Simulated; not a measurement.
# V, first-principles data

V (bcc (W type), Im-3m), a = 2.926 Å, b = 2.926 Å, c = 2.926 Å, α = 90.00°, β = 90.00°, γ = 90.00°; the cell used has 1 atom.

Space group Im-3m (No. 229), bcc (W type); conventional cell a = 2.926 Å, b = 2.926 Å, c = 2.926 Å, α = 90.00°, β = 90.00°, γ = 90.00°.

Method: the unnamed program at the LDA level (PAW). Geometry: relaxed at this level of theory. Other levels are named where they apply.

Cell and energy:

| Item | Value |
|---|---|
| Volume per atom | 12.52 Å³ |
| Density | 6.75 g/cm³ |

Electronic structure:

| Property | Result |
|---|---|
| Electronic character | metallic (no gap) |
| Density of states at the Fermi level | 1.7 states/eV per atom (mean over ±0.08 eV) |

Mechanics:

| Quantity | Result |
|---|---|
| Bulk modulus (Birch–Murnaghan fit) | 210 GPa |
| Pressure derivative B′ | 3.8 |
| Elastic constants (relaxed ions, GPa) | C11 = 314, C12 = 158, C44 = 11.4 |
| Mechanical stability | stable (all eigenvalues of C positive) |
| Hill bulk and shear moduli | 210 and 27.6 GPa |
| Young's modulus | 79.4 GPa |
| Poisson's ratio | 0.44 |
| Debye temperature from the elastic constants | 295 K |

Measured values beside these (the calculation is for a static lattice, so differences also hold thermal and zero-point effects unless the basis says static lattice):

```tsv
quantity	measured	LDA	basis and source
a (Å)	3.021	2.926	static lattice; 0 K; static lattice: zero-point anharmonic expansion removed; as given in Daniel Mejia-Rodriguez, S. B. Trickey, Physical review. B. (2018), arXiv:1807.09216
B₀ (GPa)	161	210	static lattice; 0 K; corrected for temperature and zero-point phonon effects; as given in H. Levämäki, M. P. J. Punkkinen, K. Kokko et al., Physical Review B (2014), arXiv:1402.3671
C11 (GPa)	232	314	0 K or low temperature; 0 K; extrapolated to 0 K; zero-point effects included; as given in Rui Wang, Xiaoxiao Ma, Linfeng Zhang et al., Physical Review Materials (2022), arXiv:2209.12322
C12 (GPa)	119	158	0 K or low temperature; 0 K; extrapolated to 0 K; zero-point effects included; as given in Rui Wang, Xiaoxiao Ma, Linfeng Zhang et al., Physical Review Materials (2022), arXiv:2209.12322
C44 (GPa)	46.0	11.4	0 K or low temperature; 0 K; extrapolated to 0 K; zero-point effects included; as given in Rui Wang, Xiaoxiao Ma, Linfeng Zhang et al., Physical Review Materials (2022), arXiv:2209.12322
```

Symmetry was held in the LDA relaxation. No spin polarisation was allowed. As this level gives no gap, shear constants depend on the k-mesh and smearing (Fermi–Dirac, 0.1 eV here). On the denser mesh and wider smearing of the elastic run this cell carries a stress of 0.4 GPa.

Potentials: the earlier of the program's two PAW sets. The files were generated under PBE; for other functionals the program regenerates the frozen cores, and for LDA and PBEsol the local potential too.
